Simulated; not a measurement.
# AlSiH5 (singlet): correlated methods under varied settings at distance Al1–H4 along a hydrogen transfer = 2.482 Å

What do other methods and options give for AlSiH5 (singlet) at this geometry, and how long do they take?

Method: the settings change from run to run; program: unnamed code, Gaussian basis.

7 further runs of the same task are left out: 1 for a known fault of the program, 6 that didn't finish.

### 1 What is computed

The geometry derives from fragments relaxed apart (PBE0/def2-TZVP) and kept rigid, so it is no stationary point. A hydrogen atom is moved between rigid fragments.

7 atoms, charge 0, spin multiplicity 1.

Atoms are counted from 1 here; the program's logs count them from 0.

Bond lengths: Al1–H2 1.586 Å, Al1–H3 1.586 Å, H4–Si5 1.440 Å, Si5–H6 1.526 Å, Si5–H7 1.526 Å. Angles: H2–Al1–H3 120.0°, H4–Si5–H6 113.7°, H4–Si5–H7 113.7°, H6–Si5–H7 91.2°.

As a file:

```xyz
7

Al   -1.99969    0.02932    0.00000
H    -2.79262    1.40271    0.00000
H    -2.79262   -1.34406    0.00000
H     0.48231    0.02932    0.00000
Si    1.92231    0.02932    0.00000
H     2.53449   -0.84496    1.09001
H     2.53449   -0.84496   -1.09001
```

### 2 CASCI(4,2)/STO-3G

Input file in.yaml:

```yaml
crystal:
  periodic: [false, false, false]
  atoms:
    - {symbol: Al, position_ang: [-1.999692, 0.029322, 0.000000]}
    - {symbol: H, position_ang: [-2.792615, 1.402706, 0.000000]}
    - {symbol: H, position_ang: [-2.792616, -1.344062, 0.000000]}
    - {symbol: H, position_ang: [0.482308, 0.029322, 0.000000]}
    - {symbol: Si, position_ang: [1.922308, 0.029322, 0.000000]}
    - {symbol: H, position_ang: [2.534488, -0.844962, 1.090012]}
    - {symbol: H, position_ang: [2.534488, -0.844962, -1.090012]}
basis:
  gaussian: {orbitals: STO-3G}
correlation: {active_space: {window: {electrons: 4, orbitals: 2}, fixed_orbitals: true}}
```

The run is started by

```sh
dft run in.yaml --threads 1 --pin off --events-out ev --progress --plain --max-ram 2393MiB
```

What it wrote:

```text
Functional definition: HF
  name "HF"
  cite "Fock, Z. Phys. 61, 126 (1930) doi:10.1007/BF01340294"
  parent pbe
  exchange = exact_x
  correlation = 0
247 factors; integrals over basis functions are off by at most 4.5e-5 eV
mean field evaluation 1: about -14344.8352 eV, gradient 1.7e1 eV
mean field evaluation 2: about -14344.8453 eV, gradient 1.7e1 eV
mean field evaluation 4: about -14346.9820 eV, gradient 2.4e0 eV
mean field evaluation 8: about -14347.0340 eV, gradient 1.4e-2 eV
mean field -14347.03397147 eV, -527.2437736825 hartree, gradient 4.9e-7 eV, S^2 0.000000; 0 other end points of the search recorded, 0 dependent functions left out
reference -14347.03397147 eV, -527.2437736825 hartree; 16, 16 occupied and 7, 7 virtual orbitals, 247 factors
state -14347.03397147 eV, -527.2437736825 hartree
Total energy: -14347.03397147 eV, -527.2437736825 hartree
```

It took 0.09 s on 1 thread of AMD EPYC 9B14, shared host.

From the report: 1 determinant; active occupations 2.00, 2.00. With so small a space the active step adds no correlation: the energy is the mean field's.

### 3 CISD/6-31++G**

Changes to in.yaml since step 2:

```diff
@@ -11,3 +11,3 @@
 basis:
-  gaussian: {orbitals: STO-3G}
-correlation: {active_space: {window: {electrons: 4, orbitals: 2}, fixed_orbitals: true}}
+  gaussian: {orbitals: "6-31++G**"}
+correlation: {active_space: {ras: {orbitals: [6, 0, 60], electrons: 12, max_holes: 2, max_particles: 2}, fixed_orbitals: true}}
```

Same command.

What it wrote:

```text
Functional definition: HF
  name "HF"
  cite "Fock, Z. Phys. 61, 126 (1930) doi:10.1007/BF01340294"
  parent pbe
  exchange = exact_x
  correlation = 0
657 factors; integrals over basis functions are off by at most 1.8e-3 eV
mean field evaluation 1: about -14516.6847 eV, gradient 1.6e1 eV
mean field evaluation 2: about -14516.6934 eV, gradient 1.6e1 eV
mean field evaluation 4: about -14518.5548 eV, gradient 1.9e0 eV
mean field evaluation 8: about -14518.6004 eV, gradient 1.4e-3 eV
mean field evaluation 16: about -14518.5937 eV, gradient 8.0e-1 eV
mean field -14518.60042219 eV, -533.5487244545 hartree, gradient 1.6e-6 eV, S^2 0.000000; 1 other end points of the search recorded, 0 dependent functions left out
reference -14518.60042219 eV, -533.5487244545 hartree; 16, 16 occupied and 60, 60 virtual orbitals, 657 factors
state -14524.12798555 eV, -533.7518586613 hartree
Total energy: -14524.12798555 eV, -533.7518586613 hartree
```

It took 3.2 s on 1 thread of AMD EPYC 9B14, shared host.

From the report: 97,705 determinants.

### 4 CCSD on RHF/cc-pVDZ

Changes to in.yaml since step 3:

```diff
@@ -11,3 +11,7 @@
 basis:
-  gaussian: {orbitals: "6-31++G**"}
-correlation: {active_space: {ras: {orbitals: [6, 0, 60], electrons: 12, max_holes: 2, max_particles: 2}, fixed_orbitals: true}}
+  gaussian: {orbitals: cc-pVDZ}
+magnetization: {spin_polarized: false}
+hamiltonian: {pseudopotentials: {relativity: scalar}}
+correlation: {method: ccsd, electrons: outside_noble_gas}
+accuracy: high
+output: {forces: true}
```

The command is unchanged.

What it wrote:

```text
Functional definition: HF
  name "HF"
  cite "Fock, Z. Phys. 61, 126 (1930) doi:10.1007/BF01340294"
  parent pbe
  exchange = exact_x
  correlation = 0
1337 factors; integrals over basis functions are off by at most 3.7e-9 eV
mean field evaluation 1: about -14542.9806 eV, gradient 1.5e1 eV
mean field evaluation 2: about -14542.9888 eV, gradient 1.5e1 eV
mean field evaluation 4: about -14544.7314 eV, gradient 1.8e0 eV
mean field evaluation 8: about -14544.7733 eV, gradient 1.6e-3 eV
mean field evaluation 16: about -14544.7237 eV, gradient 1.8e0 eV
mean field evaluation 32: about -14544.3417 eV, gradient 4.5e0 eV
mean field -14544.77333908 eV, -534.5105614096 hartree, gradient 4.3e-8 eV, S^2 0.000000; 1 other end points of the search recorded, 0 dependent functions left out; unrestricted orbitals would lower it
unrestricted determinant -14546.22564419 eV, -534.5639326382 hartree, S^2 0.9621
10 core orbitals not correlated: weight in the atoms' cores, before any rotation towards them, 1.000 or more for the frozen orbitals, at most 0.000 for the correlated occupied ones
reference -14544.77333908 eV, -534.5105614096 hartree; 6, 6 occupied and 45, 45 virtual orbitals, 1337 factors
second order -5.28260688 eV of doubles, -0.00000000 eV of singles
cycle   1  -6.19763773 eV  change   -9.2e-1 eV  update   1.3e-1
cycle   2  -6.59741855 eV  change   -4.0e-1 eV  update   6.6e-2
cycle   3  -6.78762997 eV  change   -1.9e-1 eV  update   5.2e-2
cycle   4  -6.77466969 eV  change    1.3e-2 eV  update   2.4e-2
cycle   5  -6.78487471 eV  change   -1.0e-2 eV  update   1.0e-2
cycle   6  -6.78430769 eV  change    5.7e-4 eV  update   3.7e-3
cycle   7  -6.78455578 eV  change   -2.5e-4 eV  update   1.4e-3
cycle   8  -6.78547013 eV  change   -9.1e-4 eV  update   6.3e-4
cycle   9  -6.78556077 eV  change   -9.1e-5 eV  update   1.7e-4
cycle  10  -6.78539397 eV  change    1.7e-4 eV  update   6.0e-5
cycle  11  -6.78541308 eV  change   -1.9e-5 eV  update   2.5e-5
cycle  12  -6.78541945 eV  change   -6.4e-6 eV  update   7.8e-6
cycle  13  -6.78542661 eV  change   -7.2e-6 eV  update   3.3e-6
cycle  14  -6.78542795 eV  change   -1.3e-6 eV  update   1.4e-6
cycle  15  -6.78542700 eV  change    9.4e-7 eV  update   6.0e-7
cycle  16  -6.78542729 eV  change   -2.9e-7 eV  update   3.2e-7
cycle  17  -6.78542696 eV  change    3.3e-7 eV  update   1.3e-7
cycle  18  -6.78542692 eV  change    3.8e-8 eV  update   1.1e-7
cycle  19  -6.78542687 eV  change    4.6e-8 eV  update   4.8e-8
cycle  20  -6.78542565 eV  change    1.2e-6 eV  update   6.4e-7
cycle  21  -6.78542536 eV  change    3.0e-7 eV  update   3.3e-7
cycle  22  -6.78542490 eV  change    4.6e-7 eV  update   2.0e-7
cycle  23  -6.78542470 eV  change    2.0e-7 eV  update   7.3e-8
cycle  24  -6.78542467 eV  change    3.2e-8 eV  update   2.0e-8
cycle  25  -6.78542465 eV  change    2.0e-8 eV  update   8.8e-9
cycle  26  -6.78542465 eV  change   7.8e-10 eV  update   2.5e-9
cycle  27  -6.78542465 eV  change    1.1e-9 eV  update  9.9e-10
cycle  28  -6.78542465 eV  change   3.0e-10 eV  update  4.4e-10
the calculation of the forces begins
Total energy: -14551.55876372 eV, -534.7599211660 hartree
Relativity: scalar
Atom 0 at    -1.999692     0.029322     0.000000 Å, force     0.356251    -0.431040     0.000000 eV/Å
Atom 1 at    -2.792615     1.402706     0.000000 Å, force     0.053741     0.163168    -0.000000 eV/Å
Atom 2 at    -2.792616    -1.344062     0.000000 Å, force    -0.113439    -0.084605    -0.000000 eV/Å
Atom 3 at     0.482308     0.029322     0.000000 Å, force    -2.318357     0.482307     0.000000 eV/Å
Atom 4 at     1.922308     0.029322     0.000000 Å, force     2.949559    -0.807940     0.000000 eV/Å
Atom 5 at     2.534488    -0.844962     1.090012 Å, force    -0.463877     0.339055     0.254497 eV/Å
Atom 6 at     2.534488    -0.844962    -1.090012 Å, force    -0.463877     0.339055    -0.254497 eV/Å
Dipole moment:    -0.251159     0.148195    -0.000000 e Å
```

Wall time 6 s (1 thread of AMD EPYC 9B14, shared host); peak memory 0.27 GiB.

From the report: correlation -6.7854 eV; T1 0.051; largest double amplitude 0.38.

### 5 All runs side by side

| level | correlated | functions | energy (eV) | time |
| --- | --- | --- | --- | --- |
| CASCI(4,2)/STO-3G |  | 23 | -14347.0340 | 0.09 s |
| CISD/6-31++G** | outside noble gas | 76 | -14524.1280 | 3.2 s |
| CCSD on RHF/cc-pVDZ (relativity set) | outside noble gas | 61 | -14551.5588 | 6 s |

### 6 Outcome

| quantity | value |
| --- | --- |
| runs | 3 |
| quickest | CASCI(4,2)/STO-3G, 0.09 s |
| slowest | CCSD on RHF/cc-pVDZ (relativity set), 6 s |

Total energies in different bases, with other cores or another treatment of relativity can't be set against each other. CCSD on RHF/cc-pVDZ (relativity set) took 67 times as long as CASCI(4,2)/STO-3G; the jobs differ in more than the method.
